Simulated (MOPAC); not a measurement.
A run for MOPAC: AM1 on C2H4O2 (SMILES COC=O), a point of a torsion scan.

```
AM1 1SCF PRECISE CHARGE=0 THREADS=1
C2H4O2

C     -1.03027545 1    -0.16292130 1     0.05885487 1
O      0.27912979 1    -0.69274007 1    -0.13822036 1
C      1.30195061 1     0.15237325 1    -0.08199269 1
O      1.43130335 1     1.07188709 1     0.66873263 1
H     -1.44341114 1     0.11767081 1    -0.91155787 1
H     -1.63699100 1    -0.94721723 1     0.50731576 1
H     -0.99509114 1     0.70614259 1     0.71891669 1
H      2.12232940 1    -0.24171395 1    -0.70957913 1
```

The log:

```
*******************************************************************************
 **                                                                           **
 **                              MOPAC v23.2.5                                **
 **                                                                           **
 *******************************************************************************
 ** MOPAC's Digital Object Identifier: https://doi.org/10.5281/zenodo.6511958 **
 **                                                                           **
 ** Please cite the open-source release paper for use of this MOPAC version:  **
 ** J. E. Moussa and J. J. P. Stewart (2026)                                  **
 ** MOPAC: An open-source semiempirical molecular orbital program             **
 ** J. Open Source Softw., 11(119), 8025, https://doi.org/10.21105/joss.08025 **
 *******************************************************************************

                              AM1 CALCULATION RESULTS

 *******************************************************************************
 *  AM1        - The AM1 Hamiltonian to be used
 *
 *
 *
 *                 CHARGE ON SYSTEM = 0
 *
 *
 *
 *  PRECISE    - TIGHTER CRITERIA TO BE USED
 *  1SCF       - DO 1 SCF AND THEN STOP
 *  THREADS=1  - MULTI-THREADING NOT USED
 *  T=         - A TIME OF 172800.0 SECONDS REQUESTED
 *  DUMP=N     - RESTART FILE WRITTEN EVERY 7200.0 SECONDS REQUESTED
 *******************************************************************************
AM1 1SCF PRECISE CHARGE=0 THREADS=1
 C2H4O2

   ATOM   CHEMICAL          X               Y               Z
  NUMBER   SYMBOL      (ANGSTROMS)     (ANGSTROMS)     (ANGSTROMS)

     1       C         -1.03027545  *  -0.16292130  *   0.05885487  *
     2       O          0.27912979  *  -0.69274007  *  -0.13822036  *
     3       C          1.30195061  *   0.15237325  *  -0.08199269  *
     4       O          1.43130335  *   1.07188709  *   0.66873263  *
     5       H         -1.44341114  *   0.11767081  *  -0.91155787  *
     6       H         -1.63699100  *  -0.94721723  *   0.50731576  *
     7       H         -0.99509114  *   0.70614259  *   0.71891669  *
     8       H          2.12232940  *  -0.24171395  *  -0.70957913  *



          CARTESIAN COORDINATES

    NO.       ATOM           X           Y           Z

     1         C         -1.0303     -0.1629      0.0589
     2         O          0.2791     -0.6927     -0.1382
     3         C          1.3020      0.1524     -0.0820
     4         O          1.4313      1.0719      0.6687
     5         H         -1.4434      0.1177     -0.9116
     6         H         -1.6370     -0.9472      0.5073
     7         H         -0.9951      0.7061      0.7189
     8         H          2.1223     -0.2417     -0.7096

  H: (AM1): M.J.S. DEWAR ET AL, J. AM. CHEM. SOC. 107 3902-3909 (1985)
  C: (AM1): M.J.S. DEWAR ET AL, J. AM. CHEM. SOC. 107 3902-3909 (1985)
  O: (AM1): M.J.S. DEWAR ET AL, J. AM. CHEM. SOC. 107 3902-3909 (1985)

           Empirical Formula: C2 H4 O2  =     8 atoms



      MOLECULAR POINT GROUP   :   C1


      RHF CALCULATION, NO. OF DOUBLY OCCUPIED LEVELS = 12


 -------------------------------------------------------------------------------
 AM1 1SCF PRECISE CHARGE=0 THREADS=1
 C2H4O2



     1SCF WAS SPECIFIED, SO BFGS WAS NOT USED
     SCF FIELD WAS ACHIEVED


                              AM1 CALCULATION
                                                       MOPAC v23.2.5 Linux




          FINAL HEAT OF FORMATION =        -82.24104 KCAL/MOL =    -344.09651 KJ/MOL


          COSMO AREA              =         91.90 SQUARE ANGSTROMS
          COSMO VOLUME            =         74.17 CUBIC ANGSTROMS

          IONIZATION POTENTIAL    =         11.337366 EV
          HOMO LUMO ENERGIES (EV) =        -11.337  1.118
          NO. OF FILLED LEVELS    =         12
          MOLECULAR WEIGHT        =         60.0524         POINT GROUP:  C1

          MOLECULAR DIMENSIONS (Angstroms)

            Atom       Atom       Distance
            H     8    H     6     4.01386
            O     4    H     5     2.45000
            H     7    O     2     1.50173


          SCF CALCULATIONS        =          1





   ATOM   CHEMICAL          X               Y               Z
  NUMBER   SYMBOL      (ANGSTROMS)     (ANGSTROMS)     (ANGSTROMS)

     1       C         -1.03027545  *  -0.16292130  *   0.05885487  *
     2       O          0.27912979  *  -0.69274007  *  -0.13822036  *
     3       C          1.30195061  *   0.15237325  *  -0.08199269  *
     4       O          1.43130335  *   1.07188709  *   0.66873263  *
     5       H         -1.44341114  *   0.11767081  *  -0.91155787  *
     6       H         -1.63699100  *  -0.94721723  *   0.50731576  *
     7       H         -0.99509114  *   0.70614259  *   0.71891669  *
     8       H          2.12232940  *  -0.24171395  *  -0.70957913  *

                             CARTESIAN COORDINATES

   1    C       -1.030275450    -0.162921300     0.058854870
   2    O        0.279129790    -0.692740070    -0.138220360
   3    C        1.301950610     0.152373250    -0.081992690
   4    O        1.431303350     1.071887090     0.668732630
   5    H       -1.443411140     0.117670810    -0.911557870
   6    H       -1.636991000    -0.947217230     0.507315760
   7    H       -0.995091140     0.706142590     0.718916690
   8    H        2.122329400    -0.241713950    -0.709579130


           Empirical Formula: C2 H4 O2  =     8 atoms



      MOLECULAR POINT GROUP   :   C1


                  EIGENVALUES
 -41.34184 -38.04657 -29.23773 -23.74923 -19.00166 -18.09423 -17.38386 -14.84182
 -14.37584 -13.30615 -11.89703 -11.33737   1.11760   2.14539   3.81493   3.92136
   4.03663   4.38185   5.25790   6.76009


              NET ATOMIC CHARGES AND DIPOLE CONTRIBUTIONS

  ATOM NO.   TYPE          CHARGE      No. of ELECS.   s-Pop       p-Pop
    1          C          -0.068216        4.0682     1.22986     2.83836
    2          O          -0.280475        6.2805     1.86190     4.41857
    3          C           0.274935        3.7251     1.24683     2.47823
    4          O          -0.325323        6.3253     1.90362     4.42170
    5          H           0.075434        0.9246     0.92457
    6          H           0.098491        0.9015     0.90151
    7          H           0.089932        0.9101     0.91007
    8          H           0.135222        0.8648     0.86478
 DIPOLE           X         Y         Z       TOTAL
 POINT-CHG.    -0.904    -0.745    -1.227     1.696
 HYBRID        -0.113     0.042    -0.068     0.139
 SUM           -1.018    -0.703    -1.295     1.791


          ATOMIC ORBITAL ELECTRON POPULATIONS

     Atom    s        px        py        pz
    1  C   1.22986   0.81538   1.00720   1.01579
    2  O   1.86190   1.16716   1.40108   1.85033
    3  C   1.24683   0.85434   0.80687   0.81702
    4  O   1.90362   1.79746   1.28977   1.33447
    5  H   0.92457
    6  H   0.90151
    7  H   0.91007
    8  H   0.86478

 **********************
 *                    *
 * JOB ENDED NORMALLY *
 *                    *
 **********************




 == MOPAC DONE ==
```

The run finished.

Cost: around 0.020 core-seconds (rough).
